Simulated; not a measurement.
In DFT-PBE with PAW potentials, BaO in the rock salt structure (Fm-3m) relaxes to a = 5.573 Å. Ba has 6 nearest neighbours from 2.79 Å (octahedral); O has 6 nearest neighbours from 2.79 Å (octahedral). Its formation energy from the elements is -242 kJ/mol-atom, with no fitted shifts.

The Kohn–Sham gap is 2.10 eV (direct). The valence maximum lies at X and the conduction minimum at X (3 equivalent valleys). The screened hybrid HSE06 puts the gap at 3.37 eV. Gap from PBE with spin–orbit coupling: 2.06 eV. Electrons at the band edge weigh 0.40, 0.40, 1.2 mₑ (principal values). The hole mass is 0.43, 3.9, 3.9 mₑ (principal values).

The bulk modulus is 69.1 GPa. The relaxed-ion elastic constants in GPa are C11 = 115, C12 = 46.0, C44 = 35.6. The elastic constants imply a Debye temperature near 291 K. Perturbation theory gives ε∞ = 4.18. Letting the ions move raises it to ε0 = 122. Born charges are Ba +2.73, O -2.73 e. The phonon dispersion is stable (no imaginary branch). Without the LO–TO term the highest mode at Γ lies at 71 cm^-1. Bader charges are Ba +1.43, O -1.43 e.

Measured, for comparison: gap (eV) 4.40 [temperature not stated; as given in arXiv:2211.14644] against 2.10 (2.06 with spin–orbit coupling); HSE06 3.37; a (Å) 5.540 [room temperature; 300 K; as given in Juan A. Santana, Jaron T. Krogel, Paul R. C. Kent et al., The Journal of Chemical Physics (2016), arXiv:1608.06321] against 5.573; B₀ (GPa) 74.1 [room temperature; 300 K; as given in Juan A. Santana, Jaron T. Krogel, Paul R. C. Kent et al., The Journal of Chemical Physics (2016), arXiv:1608.06321] against 69.1. The calculation is for a static lattice.

The PBE relaxation kept the symmetry of its start. The references are the lowest solids computed at this level, not always the standard phases (solids in place of the gases). Scalar-relativistic: spin–orbit coupling is off unless named, which matters more the heavier the elements.

Potentials: the later of the program's two PAW sets.
